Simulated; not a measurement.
# BHO (singlet): trial inputs and their diagnosis at scale of all distances = 1.750

2 inputs are run for BHO (singlet) as typed; the log has to tell whether the result can be used and what must change.

Program: an electronic-structure code, Gaussian basis. Level of theory: the settings change from run to run. These are calculated values, not measurements.

12 further runs of the same task are left out: 10 that didn't finish, 2 set aside as unsound or not needed.

### Step 1. The system

The geometry derives from a PBE0/def2-TZVP stationary point (not a proven minimum). All distances are scaled together.

3 atoms, charge 0, spin multiplicity 1.

Atoms are counted from 1 here; the program's logs count them from 0.

No contacts short enough for the rule that draws bonds.

### Step 2. Input 1

The input, in.yaml:

```yaml
crystal:
  periodic: [false, false, false]
  atoms:
    - {symbol: B, position_ang: [0.000000, 0.000000, 2.039553]}
    - {symbol: O, position_ang: [0.000000, 0.000000, -0.186571]}
    - {symbol: H, position_ang: [0.000000, 0.000000, -1.852982]}
basis:
  gaussian: {orbitals: 6-31G, fitting: {mean_field: def2-universal-jkfit}}
correlation: {method: sc_nevpt2, electrons: outside_noble_gas, active_space: {window: {electrons: 40, orbitals: 30}}}
accuracy: high
```

Run with:

```sh
dft run in.yaml --threads 1 --pin off --events-out ev --progress --plain --max-ram 2393MiB
```

Output:

```text
Functional definition: HF
  name "HF"
  cite "Fock, Z. Phys. 61, 126 (1930) doi:10.1007/BF01340294"
  parent pbe
  exchange = exact_x
  correlation = 0
170 factors; integrals over basis functions are off by at most 1.4e-1 eV
mean field evaluation 1: about -2706.4192 eV, gradient 5.1e1 eV
mean field evaluation 2: about -2666.1599 eV, gradient 1.4e2 eV
mean field evaluation 4: about -2713.5315 eV, gradient 2.4e0 eV
mean field evaluation 8: about -2713.6222 eV, gradient 7.9e-4 eV
mean field -2713.62218153 eV, -99.7237758121 hartree, gradient 2.9e-8 eV, S^2 0.000000; 0 other end points of the search recorded, 0 dependent functions left out; unrestricted orbitals would lower it
reference -2713.62218153 eV, -99.7237758121 hartree; 7, 7 occupied and 13, 13 virtual orbitals, 170 factors
Error: 40 electrons in 30 orbitals form no window around the highest filled level of the reference
```

Wall time 0.06 s (1 thread of Arm Neoverse V1, shared host).

**Diagnosis.** The run stopped with an error. The active window can't be built from these electrons and orbitals. Cure: choose counts that fit the spin, the electrons and the basis.

### Step 3. Input 2

The input, in.yaml:

```yaml
crystal:
  periodic: [false, false, false]
  atoms:
    - {symbol: B, position_ang: [0.000000, 0.000000, 2.039553]}
    - {symbol: O, position_ang: [0.000000, 0.000000, -0.186571]}
    - {symbol: H, position_ang: [0.000000, 0.000000, -1.852982]}
basis:
  gaussian: {orbitals: def2-SVP}
correlation: {active_space: {window: {electrons: 2, orbitals: 200}}}
```

The command is unchanged.

Output:

```text
Functional definition: HF
  name "HF"
  cite "Fock, Z. Phys. 61, 126 (1930) doi:10.1007/BF01340294"
  parent pbe
  exchange = exact_x
  correlation = 0
325 factors; integrals over basis functions are off by at most 1.4e-3 eV
mean field evaluation 1: about -2704.1670 eV, gradient 5.1e1 eV
mean field evaluation 2: about -2704.1678 eV, gradient 5.1e1 eV
mean field evaluation 4: about -2710.9538 eV, gradient 7.6e0 eV
mean field evaluation 8: about -2711.3497 eV, gradient 5.1e-1 eV
mean field evaluation 16: about -2701.4937 eV, gradient 1.9e1 eV
mean field -2711.35606576 eV, -99.6404975934 hartree, gradient 2.3e-6 eV, S^2 0.000000; 1 other end points of the search recorded, 0 dependent functions left out
reference -2711.35606576 eV, -99.6404975934 hartree; 7, 7 occupied and 26, 26 virtual orbitals, 325 factors
Error: 2 electrons in 200 orbitals form no window around the highest filled level of the reference
```

Wall time 0.12 s (1 thread of Arm Neoverse V1, shared host).

What is wrong: The run stopped with an error. The active window can't be built from these electrons and orbitals. Fix: choose counts that fit the spin, the electrons and the basis.

### Step 4. How the runs ended

| input | level | ended | cause | time |
| --- | --- | --- | --- | --- |
| 1 | NEVPT2(40,30)/6-31G | stopped by an error | the active window can't be built from these electrons and orbitals | 0.06 s |
| 2 | CASSCF(2,200)/def2-SVP | stopped by an error | the active window can't be built from these electrons and orbitals | 0.12 s |

2 stopped by an error.
